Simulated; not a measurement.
# CH3O2S: harmonic frequencies at the relaxed geometry from a Python script

At which frequencies does CH3O2S vibrate? A script is to give harmonic frequencies at the relaxed geometry; the system is CH3O2S.

Computed with an electronic-structure code, driven from Python. Level of theory: Hartree-Fock/def2-SVP.

## Step 1: Starting point

Bond lengths: C1–S2 1.606 Å, S2–O3 1.346 Å, S2–O4 1.346 Å, C1–H5 1.110 Å, C1–H6 1.110 Å, C1–H7 1.110 Å. Angles: C1–S2–O3 119.0°, C1–S2–O4 119.0°, O3–S2–O4 119.2°, S2–C1–H5 109.5°, S2–C1–H6 109.7°, S2–C1–H7 109.7°, H5–C1–H6 109.4°, H5–C1–H7 109.4°, H6–C1–H7 109.2°.

The script holds or builds the structure itself.

## Step 2: The script

ch3o2s.py reads:

```python
import dft as az
import numpy as np

GEOMETRY = """
C    -0.71030   -0.09960   -0.00600
S     0.87890    0.10560   -0.11810
O     1.69230   -0.92070    0.19290
O     1.37570    1.35640   -0.12780
H    -1.02380    0.00600    1.05310
H    -0.98310   -1.11120   -0.37200
H    -1.22980    0.66350   -0.62200
"""


def main() -> None:
    system = az.Crystal.molecule()
    for line in GEOMETRY.strip().splitlines():
        symbol, *xyz = line.split()
        system = system.atom(symbol, [float(v) for v in xyz])

    calc = (
        system.calculation()
        .basis(gaussian="def2-SVP")
        .functional("hf")
        .spin("collinear", total=1)
    )
    symbols = [site.symbol for site in system.cartesian_sites]
    start = np.array([site.position_ang for site in system.cartesian_sites], dtype=float)
    rep = calc.relax(force_tolerance=0.003, max_steps=100).run().report
    end = np.array(rep["positions_ang"])

    print("final positions (A) and the move of each atom")
    for symbol, xyz, old in zip(symbols, end, start):
        print(f"{symbol:2s} {xyz[0]:10.5f} {xyz[1]:10.5f} {xyz[2]:10.5f}   {np.linalg.norm(xyz - old):7.4f}")

    minimum = az.Crystal.molecule()
    for symbol, place in zip(symbols, end):
        minimum = minimum.atom(symbol, place.tolist())
    vibrating = (
        minimum.calculation()
        .basis(gaussian="def2-SVP")
        .functional("hf")
        .spin("collinear", total=1)
        .phonons(temperatures=(200, 600, 100))
    )
    vib = vibrating.run().report["vibrations"]
    sums = vib["harmonic_sums"]
    modes = [m["omega_inv_cm"] for m in sums["modes_at_gamma"] if m["rigid_motion"] == "no"]
    for number, w in enumerate(modes, start=1):
        print(f"mode {number:2d} {w:9.1f} 1/cm {w / 8065.544 * 1000:8.2f} meV")
    print("imaginary modes:", sum(w < 0 for w in modes), " zero-point energy:", round(sums["zero_point_energy_ev"], 4), "eV")
    print("T (K)   F_vib (eV)   S_vib (meV/K)   C_vib (meV/K)")
    for row in zip(sums["temperatures_k"], sums["vibrational_free_energy_ev"], vib["entropy_ev_per_k"], vib["heat_capacity_ev_per_k"]):
        print(f"{row[0]:6.1f} {row[1]:11.4f} {1000 * row[2]:13.4f} {1000 * row[3]:15.4f}")


if __name__ == "__main__":
    main()
```

## Step 3: The input behind the calls

The engine receives this input (first run):

```yaml
crystal:
  periodic: [false, false, false]
  atoms:
    - { symbol: C, position_ang: [-0.7103, -0.0996, -0.006] }
    - { symbol: S, position_ang: [0.8789, 0.1056, -0.1181] }
    - { symbol: O, position_ang: [1.6923, -0.9207, 0.1929] }
    - { symbol: O, position_ang: [1.3757, 1.3564, -0.1278] }
    - { symbol: H, position_ang: [-1.0238, 0.006, 1.0531] }
    - { symbol: H, position_ang: [-0.9831, -1.1112, -0.372] }
    - { symbol: H, position_ang: [-1.2298, 0.6635, -0.622] }
basis:
  gaussian:
    orbitals: def2-SVP
hamiltonian:
  xc: hf
magnetization:
  spin_polarized: true
  initial_magnetization: 1.0
relax:
  f_tol: 0.003
  max_steps: 100
```

## Step 4: The run

Launch:

```bash
> python ch3o2s.py
```

Without the output at hand: what should come out? Wanted: moves of the relaxation of run 1; energy gained in run 1; last largest force component of run 1; highest frequency; imaginary modes; zero-point energy.

**Answer**, as computed:

```
                             quantity        value
                        runs compared            2
     moves of the relaxation of run 1            8
               energy gained in run 1     2.126 eV
last largest force component of run 1  0.0012 eV/Å
                    highest frequency    3361 cm⁻¹
                      imaginary modes            0
                    zero-point energy     1.322 eV
```

In words: Run 1: After 8 moves the largest shift is 0.244 Å, of atom 2 (S). All frequencies are real, so the geometry is a minimum. The values are harmonic; measured fundamentals also hold anharmonic shifts, mostly downward for stretches. Notes:
- The frequencies are harmonic and unscaled, in a modest basis.
- The run takes the species as open-shell (spin multiplicity 2), which needn't be its ground state.
- The result belongs to the one conformer reached from this start, and soft torsions count as harmonic oscillators.

**Sources of the measured values.**

The methylsulfonyl radical is pyramidal at sulfur, which bonds to one methyl group and two oxygens, and its unpaired electron is shared between the sulfur and the oxygens.

The spin distribution was probed by X-band EPR at room temperature on a gamma-irradiated single crystal of dimethyl sulfone, where the radical forms by loss of a methyl group; it was identified with the help of molecular orbital calculations on model radicals [1]. The g tensor is axial, with g∥ = 2.0036 and g⊥ = 2.0075, each ±0.0003, and an average of 2.0062 [1]. Weak ³³S satellites at the same g values give A∥ = 9.1 mT and A⊥ = 6.2 mT, each ±0.05 mT, and an average of 7.2 mT [1]. This large isotropic part points to appreciable sulfur s character in the singly occupied orbital, as expected for a pyramidal centre. These values describe a radical held in its host crystal, not a free one.

The S–O bonds show in the infrared spectrum of the radical in an argon matrix at 10 K, made by photoisomerization of CH₃SOO: the antisymmetric SO₂ stretch lies at 1274.2 cm⁻¹ and the symmetric one at 1074.5 cm⁻¹ [2]. Both are anharmonic fundamentals, so exact harmonic wavenumbers would lie higher, by roughly 10–30 cm⁻¹.

Sources

[1] "Experimental and Theoretical Electron Paramagnetic Resonance (EPR) Study on the Temperature-Dependent Structural Changes of Methylsulfanylmethane" (2011, doi:10.3390/ijms12084909)
[2] "Spectroscopic characterization of two peroxyl radicals during the O2-oxidation of the methylthio radical" (2022, doi:10.1038/s42004-022-00637-z)

Timing: 3 timed runs behind this (inputs of 7 atoms) needed 18 to 60 s of wall time each, on one thread of Arm Neoverse V1. The machines were shared with other jobs. The program was a development build.
